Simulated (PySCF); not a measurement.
# cis-3-hexene: geometry, electronic excitations

What electronic excitations should cis-3-hexene (`CC/C=C\CC`) show?

The runs use PySCF 2.14.0, with density-fitted response routines of our own; the level of theory stands in each step. All values are computed, except where a source is named. Atoms are numbered from 0 throughout.

### 1 The molecule as given

18 atoms, charge 0, multiplicity 1; geometry from: MMFF94s.

Bonds of the start (Å): C0–C1 1.52, C1–C2 1.50, C2–C3 1.34, C3–C4 1.50, C4–C5 1.52, C0–H6 1.10, C0–H7 1.09, C0–H8 1.10, C1–H9 1.09, C1–H10 1.10, C2–H11 1.09, C3–H12 1.09, C4–H13 1.10, C4–H14 1.09, C5–H15 1.10, C5–H16 1.09, C5–H17 1.10.

### 2 Relaxing the molecule at PBE0-D3(BJ)/def2-SVP

Job settings and geometry (Å):

```
{"job": {"xc": "PBE0", "basis": "def2-SVP", "d3": "d3bj", "grid": 1, "kind": "geom"}, "charge": 0, "multiplicity": 1}
C      2.585059     0.421497    -0.457570
C      1.460521     0.387541     0.565036
C      0.684809    -0.895343     0.482508
C     -0.570582    -1.062352     0.035890
C     -1.482242    -0.015261    -0.535781
C     -2.627171     0.300235     0.413461
H      3.277934    -0.414677    -0.314566
H      3.154719     1.351444    -0.362157
H      2.192130     0.368612    -1.478575
H      0.818851     1.263555     0.431583
H      1.884359     0.470768     1.572806
H      1.210613    -1.776780     0.849351
H     -0.986192    -2.069509     0.065529
H     -1.889026    -0.390749    -1.482196
H     -0.945457     0.906321    -0.779704
H     -2.254785     0.705176     1.360558
H     -3.294497     1.044175    -0.033359
H     -3.219043    -0.594651     0.633864
```

Started as:

```bash
OMP_NUM_THREADS=1 python probes_run.py task.json out
```

One launch serves the whole session: the jobs run in the order shown.

**Question.** This job is followed by: TDDFT PBE0/aug-cc-pVDZ, vertical, gas phase, core orbitals frozen in the response; TDDFT PBE0/6-31+G*, vertical, gas phase, core orbitals frozen in the response. What will the session give for the following? point group; rotational constants (main isotopes); lowest singlet (PBE0/aug-cc-pVDZ); brightest single state of those computed; lowest triplet; range of the lowest singlet.

The runs gave:

| quantity | value |
| --- | --- |
| point group | C2 |
| rotational constants (main isotopes) | 8.17, 1.55, 1.48 GHz |
| lowest singlet (PBE0/aug-cc-pVDZ) | 5.91 eV (210 nm), f = 0.059 |
| brightest single state of those computed | state 5, 6.86 eV, f = 0.209 |
| lowest triplet | 4.29 eV |
| range of the lowest singlet | 5.91 to 6.21 eV |

What this shows: The optimisation took 5 steps and gained 0.031 eV; among the close pairs (by a distance rule), C1–H10 changed most, from 1.096 to 1.105 Å. The lowest singlet, at 5.91 eV, is HOMO→LUMO 0.87, HOMO→LUMO+2 0.10 and is bright; of the 10 states computed, the strongest absorption comes from state 5 at 6.86 eV. The lowest triplet lies 1.62 eV below the lowest singlet (triplets in Tamm-Dancoff, singlets in full TDDFT). The dipole moment, 0.32 D, compares with 0.34 D measured (one conformer here). The lowest singlet runs from 5.91 eV (PBE0/aug-cc-pVDZ) to 6.21 eV (PBE0/6-31+G*), while the orbital gap spans 6.80 to 7.12 eV. The lowest state need not be the same one in every run.

**Sources of the measured values.**

From Muller, Mokrushina, Arlt, J. Chem. Eng. Data 57 (2012) 1231, supporting information: dipole moment (phase not stated) 0.339 D.

Wall-clock times with 18 atoms in the input: TDDFT PBE0/6-31+G*, 17 s; TDDFT PBE0/aug-cc-pVDZ, 50 s; PBE0-D3(BJ)/def2-SVP geometry optimisation, 52 s. They ran on one thread of Arm Neoverse V1. This isn't a like-for-like benchmark. The hosts were shared with other jobs.
